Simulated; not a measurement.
# AlN2 (doublet): PBE, r2SCAN, PBE0, B3LYP, wB97M-V, B2PLYP, RPA-PBE over vertical spin and charge gaps, cc-pVTZ, part 2 of 3

Gaussian basis; cc-pVTZ, all electrons in the functionals, frozen cores in the correlation of double hybrids and RPA.

### Step 15. B3LYP, charge 0, quartet

Input file in.yaml:

```yaml
crystal:
  periodic: [false, false, false]
  atoms:
    - {symbol: N, position_ang: [0.000000, 0.000000, 1.825500]}
    - {symbol: Al, position_ang: [0.000000, 0.000000, -0.043000]}
    - {symbol: N, position_ang: [0.000000, 0.000000, -1.782500]}
basis:
  gaussian: {orbitals: cc-pVTZ}
magnetization: {spin_polarized: true, initial_magnetization: 3}
hamiltonian: {xc: {name: B3LYP}}
```

On the command line:

```console
$ dft run in.yaml --threads 2 --pin off --events-out ev --progress --plain --max-ram 24576MiB --backend cuda --devices 0, --max-vram 18GiB
```

Output (excerpt; [...] marks lines left out):

```text
Functional definition: B3LYP
  name "B3LYP"
  cite "Stephens, Devlin, Chabalowski & Frisch, J. Phys. Chem. 98, 11623 (1994) doi:10.1021/j100096a001"
  cite "Becke, Phys. Rev. A 38, 3098 (1988) doi:10.1103/PhysRevA.38.3098"
  cite "Lee, Yang & Parr, Phys. Rev. B 37, 785 (1988) doi:10.1103/PhysRevB.37.785"
  cite "Vosko, Wilk & Nusair, Can. J. Phys. 58, 1200 (1980) doi:10.1139/p80-159"
[...]
635 factors; their error is unknown
[...]
mean field -9572.01989931 eV, -351.7652431514 hartree, gradient 3.6e-5 eV, S^2 3.830246; 5 other end points of the search recorded, 0 dependent functions left out
reference -9572.02010604 eV, -351.7652507486 hartree; 15, 12 occupied and 79, 82 virtual orbitals, 635 factors
Total energy: -9572.02010604 eV, -351.7652507486 hartree
```

Wall time 11 s (1 × H100 (card shared with other runs) with 2 threads of AMD EPYC 7R13, shared host); peak host memory 0.76 GiB.

From the report: ⟨S²⟩ of the determinant 3.830 (pure quartet: 3.75).

From charge 0, doublet: -2.7 kcal/mol.

### Step 16. B3LYP, charge 1, singlet

Changes to in.yaml since step 15:

```diff
@@ -8,3 +8,4 @@
   gaussian: {orbitals: cc-pVTZ}
-magnetization: {spin_polarized: true, initial_magnetization: 3}
+total_charge: 1
+magnetization: {spin_polarized: true, initial_magnetization: 0}
 hamiltonian: {xc: {name: B3LYP}}
```

On the command line:

```console
$ dft run in.yaml --threads 1 --pin off --events-out ev --progress --plain --max-ram 4096MiB --backend cpu
```

Output (excerpt; [...] marks lines left out):

```text
Functional definition: B3LYP
  name "B3LYP"
  cite "Stephens, Devlin, Chabalowski & Frisch, J. Phys. Chem. 98, 11623 (1994) doi:10.1021/j100096a001"
  cite "Becke, Phys. Rev. A 38, 3098 (1988) doi:10.1103/PhysRevA.38.3098"
  cite "Lee, Yang & Parr, Phys. Rev. B 37, 785 (1988) doi:10.1103/PhysRevB.37.785"
  cite "Vosko, Wilk & Nusair, Can. J. Phys. 58, 1200 (1980) doi:10.1139/p80-159"
[...]
635 factors; their error is unknown
[...]
mean field -9563.15773089 eV, -351.4395644691 hartree, gradient 2.3e-6 eV, S^2 2.000774; 4 other end points of the search recorded, 0 dependent functions left out
reference -9563.15792080 eV, -351.4395714481 hartree; 13, 13 occupied and 81, 81 virtual orbitals, 635 factors
Total energy: -9563.15792080 eV, -351.4395714481 hartree
```

It took 9.5 s on 1 thread of AMD EPYC 7R13, shared host.

From the report: ⟨S²⟩ of the determinant 2.001 (pure singlet: 0.00). The determinant is far from a pure spin state, so its energy mixes those of several spin states (harmless only where they are near-degenerate, as at dissociation).

From charge 0, doublet: +201.7 kcal/mol.

### Step 17. B3LYP, charge 1, triplet

Changes to in.yaml since step 16:

```diff
@@ -9,3 +9,3 @@
 total_charge: 1
-magnetization: {spin_polarized: true, initial_magnetization: 0}
+magnetization: {spin_polarized: true, initial_magnetization: 2}
 hamiltonian: {xc: {name: B3LYP}}
```

On the command line:

```console
$ dft run in.yaml --threads 2 --pin off --events-out ev --progress --plain --max-ram 24576MiB --backend cuda --devices 0, --max-vram 18GiB
```

Output (excerpt; [...] marks lines left out):

```text
Functional definition: B3LYP
  name "B3LYP"
  cite "Stephens, Devlin, Chabalowski & Frisch, J. Phys. Chem. 98, 11623 (1994) doi:10.1021/j100096a001"
  cite "Becke, Phys. Rev. A 38, 3098 (1988) doi:10.1103/PhysRevA.38.3098"
  cite "Lee, Yang & Parr, Phys. Rev. B 37, 785 (1988) doi:10.1103/PhysRevB.37.785"
  cite "Vosko, Wilk & Nusair, Can. J. Phys. 58, 1200 (1980) doi:10.1139/p80-159"
[...]
635 factors; their error is unknown
[...]
mean field -9562.65464922 eV, -351.4210765588 hartree, gradient 2.9e-5 eV, S^2 2.998821; 10 other end points of the search recorded, 0 dependent functions left out
reference -9562.65483953 eV, -351.4210835524 hartree; 14, 12 occupied and 80, 82 virtual orbitals, 635 factors
Total energy: -9562.65483953 eV, -351.4210835524 hartree
```

Wall time 14 s (1 × H100 (card shared with other runs) with 2 threads of AMD EPYC 7R13, shared host); peak host memory 0.77 GiB.

From the report: ⟨S²⟩ of the determinant 2.999 (pure triplet: 2.00). The determinant is far from a pure spin state, so its energy mixes those of several spin states (harmless only where they are near-degenerate, as at dissociation).

From charge 0, doublet: +213.3 kcal/mol.

### Step 18. wB97M-V, charge 0, doublet

Changes to in.yaml since step 17:

```diff
@@ -8,4 +8,4 @@
   gaussian: {orbitals: cc-pVTZ}
-total_charge: 1
-magnetization: {spin_polarized: true, initial_magnetization: 2}
-hamiltonian: {xc: {name: B3LYP}}
+magnetization: {spin_polarized: true, initial_magnetization: 1}
+hamiltonian: {xc: {name: wB97M-V}}
+output: {forces: true, orbitals: {seedname: orbitals}}
```

Same command.

Output:

```text
Functional definition: wB97M-V
  name "wB97M-V"
  cite "Mardirossian & Head-Gordon, J. Chem. Phys. 144, 214110 (2016) doi:10.1063/1.4952647"
  cite "Becke, J. Chem. Phys. 107, 8554 (1997) doi:10.1063/1.475007"
  cite "Vydrov & Van Voorhis, J. Chem. Phys. 133, 244103 (2010) doi:10.1063/1.3521275"
  # Of w^i u^j: cxij and so on, Table III.
  parameter omega = 0.3/bohr
  parameter cx = 0.15
  parameter cx01 = 1.007
  parameter cx10 = 0.259
  parameter css00 = 0.443
  parameter css04 = -1.437
  parameter css10 = -4.535
  parameter css20 = -3.390
  parameter css43 = 4.278
  parameter cos00 = 1.000
  parameter cos10 = 1.358
  parameter cos20 = 2.924
  parameter cos21 = -8.812
  parameter cos60 = -1.390
  parameter cos61 = 9.142
  parameter b = 6.0
  parameter c = 0.01
  gx(w, u) = 1 - cx + cx01*u + cx10*w
  gss(w, u) = css00 + css04*u^4 + css10*w + css20*w^2 + css43*w^4*u^3
  gos(w, u) = cos00 + cos10*w + (cos20 + cos21*u)*w^2 + (cos60 + cos61*u)*w^6
  exchange = spin_sum(e_x_unif_sr(omega)*gx(b97_w, b97_u_x)) + cx*exact_x_sr(omega) + exact_x_lr(omega)
  correlation = spin_sum(e_c_pw_mod_same_spin*gss(b97_w, b97_u_same))
      + integral(e_c_pw_mod_opposite_spin*gos(b97_w_opposite, b97_u_opposite)) + vv10(b, c)
623 factors; their error is unknown
117 factors; integrals over basis functions are off by at most 7.8e-5 eV
mean field evaluation 1: about -9549.6198 eV, gradient 5.8e1 eV
mean field evaluation 2: about -9406.9653 eV, gradient 1.3e2 eV
mean field evaluation 4: about -9563.8211 eV, gradient 2.9e1 eV
mean field evaluation 8: about -9567.9431 eV, gradient 1.1e1 eV
mean field evaluation 16: about -9568.2061 eV, gradient 2.1e-1 eV
mean field evaluation 32: about -9569.5655 eV, gradient 4.7e-4 eV
mean field evaluation 64: about -9568.9282 eV, gradient 4.7e0 eV
mean field evaluation 96: about -9569.5638 eV, gradient 2.3e-1 eV
mean field evaluation 128: about -9569.8374 eV, gradient 1.9e0 eV
mean field -9569.96907488 eV, -351.6898767437 hartree, gradient 2.4e-5 eV, S^2 1.760348; 10 other end points of the search recorded, 0 dependent functions left out
the calculation of the forces begins
reference -9569.96911565 eV, -351.6898782422 hartree; 14, 13 occupied and 80, 81 virtual orbitals, 623 factors
Total energy: -9569.96911565 eV, -351.6898782422 hartree
Atom 0 at     0.000000     0.000000     1.825500 Å, force     0.000000    -0.000000     0.183702 eV/Å
Atom 1 at     0.000000     0.000000    -0.043000 Å, force    -0.000000     0.000000    -0.363876 eV/Å
Atom 2 at     0.000000     0.000000    -1.782500 Å, force     0.000000    -0.000000     0.180175 eV/Å
Dipole moment:    -0.000000    -0.000000     0.601556 e Å
```

Run time: 17 s. Hardware: 1 × H100 (card shared with other runs) with 2 threads of AMD EPYC 7R13, shared host; peak host memory 0.83 GiB.

From the report: ⟨S²⟩ of the determinant 1.760 (pure doublet: 0.75). The determinant is far from a pure spin state, so its energy mixes those of several spin states (harmless only where they are near-degenerate, as at dissociation).

### Step 19. wB97M-V, charge 0, quartet

Changes to in.yaml since step 18:

```diff
@@ -8,4 +8,4 @@
   gaussian: {orbitals: cc-pVTZ}
-magnetization: {spin_polarized: true, initial_magnetization: 1}
+magnetization: {spin_polarized: true, initial_magnetization: 3}
 hamiltonian: {xc: {name: wB97M-V}}
-output: {forces: true, orbitals: {seedname: orbitals}}
+output: {orbitals: {seedname: orbitals}}
```

Launched as before.

Output (excerpt; [...] marks lines left out):

```text
Functional definition: wB97M-V
  name "wB97M-V"
  cite "Mardirossian & Head-Gordon, J. Chem. Phys. 144, 214110 (2016) doi:10.1063/1.4952647"
  cite "Becke, J. Chem. Phys. 107, 8554 (1997) doi:10.1063/1.475007"
  cite "Vydrov & Van Voorhis, J. Chem. Phys. 133, 244103 (2010) doi:10.1063/1.3521275"
  # Of w^i u^j: cxij and so on, Table III.
[...]
  gx(w, u) = 1 - cx + cx01*u + cx10*w
[...]
      + integral(e_c_pw_mod_opposite_spin*gos(b97_w_opposite, b97_u_opposite)) + vv10(b, c)
623 factors; their error is unknown
117 factors; integrals over basis functions are off by at most 7.8e-5 eV
[...]
mean field -9569.99088364 eV, -351.6906782009 hartree, gradient 2.5e-5 eV, S^2 3.812249; 4 other end points of the search recorded, 0 dependent functions left out
reference -9569.99092385 eV, -351.6906796785 hartree; 15, 12 occupied and 79, 82 virtual orbitals, 623 factors
Total energy: -9569.99092385 eV, -351.6906796785 hartree
```

Wall time 18 s (1 × H100 (card shared with other runs) with 2 threads of AMD EPYC 7R13, shared host); peak host memory 0.82 GiB.

From the report: ⟨S²⟩ of the determinant 3.812 (pure quartet: 3.75).

From charge 0, doublet: -0.5 kcal/mol.

### Step 20. wB97M-V, charge 1, singlet

Changes to in.yaml since step 19:

```diff
@@ -8,4 +8,5 @@
   gaussian: {orbitals: cc-pVTZ}
-magnetization: {spin_polarized: true, initial_magnetization: 3}
+total_charge: 1
+magnetization: {spin_polarized: true, initial_magnetization: 0}
 hamiltonian: {xc: {name: wB97M-V}}
-output: {orbitals: {seedname: orbitals}}
+output: {forces: true, orbitals: {seedname: orbitals}}
```

On the command line:

```console
$ dft run in.yaml --threads 1 --pin off --events-out ev --progress --plain --max-ram 4096MiB --backend cpu
```

Output:

```text
Functional definition: wB97M-V
  name "wB97M-V"
  cite "Mardirossian & Head-Gordon, J. Chem. Phys. 144, 214110 (2016) doi:10.1063/1.4952647"
  cite "Becke, J. Chem. Phys. 107, 8554 (1997) doi:10.1063/1.475007"
  cite "Vydrov & Van Voorhis, J. Chem. Phys. 133, 244103 (2010) doi:10.1063/1.3521275"
  # Of w^i u^j: cxij and so on, Table III.
  parameter omega = 0.3/bohr
  parameter cx = 0.15
  parameter cx01 = 1.007
  parameter cx10 = 0.259
  parameter css00 = 0.443
  parameter css04 = -1.437
  parameter css10 = -4.535
  parameter css20 = -3.390
  parameter css43 = 4.278
  parameter cos00 = 1.000
  parameter cos10 = 1.358
  parameter cos20 = 2.924
  parameter cos21 = -8.812
  parameter cos60 = -1.390
  parameter cos61 = 9.142
  parameter b = 6.0
  parameter c = 0.01
  gx(w, u) = 1 - cx + cx01*u + cx10*w
  gss(w, u) = css00 + css04*u^4 + css10*w + css20*w^2 + css43*w^4*u^3
  gos(w, u) = cos00 + cos10*w + (cos20 + cos21*u)*w^2 + (cos60 + cos61*u)*w^6
  exchange = spin_sum(e_x_unif_sr(omega)*gx(b97_w, b97_u_x)) + cx*exact_x_sr(omega) + exact_x_lr(omega)
  correlation = spin_sum(e_c_pw_mod_same_spin*gss(b97_w, b97_u_same))
      + integral(e_c_pw_mod_opposite_spin*gos(b97_w_opposite, b97_u_opposite)) + vv10(b, c)
623 factors; their error is unknown
117 factors; integrals over basis functions are off by at most 7.8e-5 eV
mean field evaluation 1: about -9511.6707 eV, gradient 8.6e1 eV
mean field evaluation 2: about -9226.0638 eV, gradient 1.7e2 eV
mean field evaluation 4: about -9554.5812 eV, gradient 1.7e1 eV
mean field evaluation 8: about -9554.5813 eV, gradient 1.7e1 eV
mean field evaluation 16: about -9557.9876 eV, gradient 1.1e-3 eV
mean field evaluation 32: about -9560.1345 eV, gradient 1.7e-5 eV
mean field evaluation 64: about -9559.9982 eV, gradient 3.1e0 eV
mean field evaluation 96: about -9561.5324 eV, gradient 6.4e-2 eV
mean field -9561.53248269 eV, -351.3798376995 hartree, gradient 3.1e-6 eV, S^2 2.027128; 7 other end points of the search recorded, 0 dependent functions left out
the calculation of the forces begins
reference -9561.53252335 eV, -351.3798391937 hartree; 13, 13 occupied and 81, 81 virtual orbitals, 623 factors
Total energy: -9561.53252335 eV, -351.3798391937 hartree
Atom 0 at     0.000000     0.000000     1.825500 Å, force    -0.000000    -0.000000    -0.017682 eV/Å
Atom 1 at     0.000000     0.000000    -0.043000 Å, force    -0.000000     0.000000     3.066297 eV/Å
Atom 2 at     0.000000     0.000000    -1.782500 Å, force    -0.000000     0.000000    -3.048616 eV/Å
Dipole moment:    -0.000000    -0.000000    -0.021227 e Å
```

It took 53 s on 1 thread of AMD EPYC 7R13, shared host; peak memory 0.3 GiB.

From the report: ⟨S²⟩ of the determinant 2.027 (pure singlet: 0.00). The determinant is far from a pure spin state, so its energy mixes those of several spin states (harmless only where they are near-degenerate, as at dissociation).

From charge 0, doublet: +194.6 kcal/mol.

### Step 21. wB97M-V, charge 1, triplet

Changes to in.yaml since step 20:

```diff
@@ -9,4 +9,4 @@
 total_charge: 1
-magnetization: {spin_polarized: true, initial_magnetization: 0}
+magnetization: {spin_polarized: true, initial_magnetization: 2}
 hamiltonian: {xc: {name: wB97M-V}}
-output: {forces: true, orbitals: {seedname: orbitals}}
+output: {orbitals: {seedname: orbitals}}
```

On the command line:

```console
$ dft run in.yaml --threads 2 --pin off --events-out ev --progress --plain --max-ram 24576MiB --backend cuda --devices 0, --max-vram 18GiB
```

Output (excerpt; [...] marks lines left out):

```text
Functional definition: wB97M-V
  name "wB97M-V"
  cite "Mardirossian & Head-Gordon, J. Chem. Phys. 144, 214110 (2016) doi:10.1063/1.4952647"
  cite "Becke, J. Chem. Phys. 107, 8554 (1997) doi:10.1063/1.475007"
  cite "Vydrov & Van Voorhis, J. Chem. Phys. 133, 244103 (2010) doi:10.1063/1.3521275"
  # Of w^i u^j: cxij and so on, Table III.
[...]
  gx(w, u) = 1 - cx + cx01*u + cx10*w
[...]
      + integral(e_c_pw_mod_opposite_spin*gos(b97_w_opposite, b97_u_opposite)) + vv10(b, c)
623 factors; their error is unknown
117 factors; integrals over basis functions are off by at most 7.8e-5 eV
[...]
mean field -9560.81035076 eV, -351.3532998404 hartree, gradient 1.1e-5 eV, S^2 3.009994; 11 other end points of the search recorded, 0 dependent functions left out
reference -9560.81039119 eV, -351.3533013261 hartree; 14, 12 occupied and 80, 82 virtual orbitals, 623 factors
Total energy: -9560.81039119 eV, -351.3533013261 hartree
```

Wall time 9.5 s (1 × H100 (card shared with other runs) with 2 threads of AMD EPYC 7R13, shared host); peak host memory 0.83 GiB.

From the report: ⟨S²⟩ of the determinant 3.010 (pure triplet: 2.00). The determinant is far from a pure spin state, so its energy mixes those of several spin states (harmless only where they are near-degenerate, as at dissociation).

From charge 0, doublet: +211.2 kcal/mol.

### Step 22. B2PLYP, charge 0, doublet

Input file in.yaml:

```yaml
crystal:
  periodic: [false, false, false]
  atoms:
    - {symbol: N, position_ang: [0.000000, 0.000000, 1.825500]}
    - {symbol: Al, position_ang: [0.000000, 0.000000, -0.043000]}
    - {symbol: N, position_ang: [0.000000, 0.000000, -1.782500]}
basis:
  gaussian: {orbitals: cc-pVTZ}
magnetization: {spin_polarized: true, initial_magnetization: 1}
hamiltonian: {xc: {name: B2PLYP}}
correlation: {electrons: outside_noble_gas}
```

Same command.

Output (excerpt; [...] marks lines left out):

```text
Functional definition: B2PLYP
  name "B2PLYP"
  cite "Grimme, J. Chem. Phys. 124, 034108 (2006) doi:10.1063/1.2148954"
  cite "Becke, Phys. Rev. A 38, 3098 (1988) doi:10.1103/PhysRevA.38.3098"
  cite "Lee, Yang & Parr, Phys. Rev. B 37, 785 (1988) doi:10.1103/PhysRevB.37.785"
[...]
575 factors; integrals over basis functions are off by at most 1.2e-3 eV
[...]
mean field -9562.58812458 eV, -351.4186318234 hartree, gradient 5.7e-6 eV, S^2 1.775903; 13 other end points of the search recorded, 0 dependent functions left out
7 core orbitals not correlated: weight in the atoms' cores, before any rotation towards them, 1.000 or more for the frozen orbitals, at most 0.000 for the correlated occupied ones
reference -9562.58825503 eV, -351.4186366173 hartree; 7, 6 occupied and 80, 81 virtual orbitals, 575 factors
second order -12.71582494 eV of doubles, -0.00000000 eV of singles
Total energy: -9566.02152776 eV, -351.5448070631 hartree
```

Wall time 6.5 s (1 × H100 (card shared with other runs) with 2 threads of AMD EPYC 7R13, shared host); peak host memory 0.76 GiB.

From the report: ⟨S²⟩ of the determinant 1.776 (pure doublet: 0.75). The determinant is far from a pure spin state, so its energy mixes those of several spin states (harmless only where they are near-degenerate, as at dissociation).

### Step 23. B2PLYP, charge 0, quartet

Changes to in.yaml since step 22:

```diff
@@ -8,3 +8,3 @@
   gaussian: {orbitals: cc-pVTZ}
-magnetization: {spin_polarized: true, initial_magnetization: 1}
+magnetization: {spin_polarized: true, initial_magnetization: 3}
 hamiltonian: {xc: {name: B2PLYP}}
```

The command is unchanged.

Output (excerpt; [...] marks lines left out):

```text
Functional definition: B2PLYP
  name "B2PLYP"
  cite "Grimme, J. Chem. Phys. 124, 034108 (2006) doi:10.1063/1.2148954"
  cite "Becke, Phys. Rev. A 38, 3098 (1988) doi:10.1103/PhysRevA.38.3098"
  cite "Lee, Yang & Parr, Phys. Rev. B 37, 785 (1988) doi:10.1103/PhysRevB.37.785"
[...]
575 factors; integrals over basis functions are off by at most 1.2e-3 eV
[...]
mean field -9562.67215725 eV, -351.4217199671 hartree, gradient 5.8e-6 eV, S^2 3.929188; 8 other end points of the search recorded, 0 dependent functions left out
7 core orbitals not correlated: weight in the atoms' cores, before any rotation towards them, 1.000 or more for the frozen orbitals, at most 0.000 for the correlated occupied ones
reference -9562.67228732 eV, -351.4217247471 hartree; 8, 5 occupied and 79, 82 virtual orbitals, 575 factors
second order -12.45766577 eV of doubles, -0.00000000 eV of singles
Total energy: -9566.03585708 eV, -351.5453336558 hartree
```

It took 13 s on 1 × H100 (card shared with other runs) with 2 threads of AMD EPYC 7R13, shared host; peak host memory 0.75 GiB.

From the report: ⟨S²⟩ of the determinant 3.929 (pure quartet: 3.75).

From charge 0, doublet: -0.3 kcal/mol.

### Step 24. B2PLYP, charge 1, singlet

Changes to in.yaml since step 23:

```diff
@@ -8,3 +8,4 @@
   gaussian: {orbitals: cc-pVTZ}
-magnetization: {spin_polarized: true, initial_magnetization: 3}
+total_charge: 1
+magnetization: {spin_polarized: true, initial_magnetization: 0}
 hamiltonian: {xc: {name: B2PLYP}}
```

On the command line:

```console
$ dft run in.yaml --threads 1 --pin off --events-out ev --progress --plain --max-ram 4096MiB --backend cpu
```

Output (excerpt; [...] marks lines left out):

```text
Functional definition: B2PLYP
  name "B2PLYP"
  cite "Grimme, J. Chem. Phys. 124, 034108 (2006) doi:10.1063/1.2148954"
  cite "Becke, Phys. Rev. A 38, 3098 (1988) doi:10.1103/PhysRevA.38.3098"
  cite "Lee, Yang & Parr, Phys. Rev. B 37, 785 (1988) doi:10.1103/PhysRevB.37.785"
[...]
575 factors; integrals over basis functions are off by at most 1.2e-3 eV
[...]
mean field -9554.72960535 eV, -351.1298365684 hartree, gradient 2.2e-6 eV, S^2 2.025082; 9 other end points of the search recorded, 0 dependent functions left out
7 core orbitals not correlated: weight in the atoms' cores, before any rotation towards them, 1.000 or more for the frozen orbitals, at most 0.000 for the correlated occupied ones
reference -9554.72972377 eV, -351.1298409201 hartree; 6, 6 occupied and 81, 81 virtual orbitals, 575 factors
second order -9.86471148 eV of doubles, -0.00000000 eV of singles
Total energy: -9557.39319587 eV, -351.2277217144 hartree
```

Wall time 15 s (1 thread of AMD EPYC 7R13, shared host).

From the report: ⟨S²⟩ of the determinant 2.025 (pure singlet: 0.00). The determinant is far from a pure spin state, so its energy mixes those of several spin states (harmless only where they are near-degenerate, as at dissociation).

From charge 0, doublet: +199.0 kcal/mol.

### Step 25. B2PLYP, charge 1, triplet

Changes to in.yaml since step 24:

```diff
@@ -9,3 +9,3 @@
 total_charge: 1
-magnetization: {spin_polarized: true, initial_magnetization: 0}
+magnetization: {spin_polarized: true, initial_magnetization: 2}
 hamiltonian: {xc: {name: B2PLYP}}
```

On the command line:

```console
$ dft run in.yaml --threads 2 --pin off --events-out ev --progress --plain --max-ram 24576MiB --backend cuda --devices 0, --max-vram 18GiB
```

Output (excerpt; [...] marks lines left out):

```text
Functional definition: B2PLYP
  name "B2PLYP"
  cite "Grimme, J. Chem. Phys. 124, 034108 (2006) doi:10.1063/1.2148954"
  cite "Becke, Phys. Rev. A 38, 3098 (1988) doi:10.1103/PhysRevA.38.3098"
  cite "Lee, Yang & Parr, Phys. Rev. B 37, 785 (1988) doi:10.1103/PhysRevB.37.785"
[...]
575 factors; integrals over basis functions are off by at most 1.2e-3 eV
[...]
mean field -9554.16675563 eV, -351.1091522226 hartree, gradient 2.5e-6 eV, S^2 3.015298; 13 other end points of the search recorded, 0 dependent functions left out
7 core orbitals not correlated: weight in the atoms' cores, before any rotation towards them, 1.000 or more for the frozen orbitals, at most 0.000 for the correlated occupied ones
reference -9554.16687424 eV, -351.1091565812 hartree; 7, 5 occupied and 80, 82 virtual orbitals, 575 factors
second order -9.85027278 eV of doubles, -0.00000000 eV of singles
Total energy: -9556.82644789 eV, -351.2068941102 hartree
```

It took 8 s on 1 × H100 (card shared with other runs) with 2 threads of AMD EPYC 7R13, shared host; peak host memory 0.76 GiB.

From the report: ⟨S²⟩ of the determinant 3.015 (pure triplet: 2.00). The determinant is far from a pure spin state, so its energy mixes those of several spin states (harmless only where they are near-degenerate, as at dissociation).

From charge 0, doublet: +212.0 kcal/mol.

(Continued in part 3 of 3.)
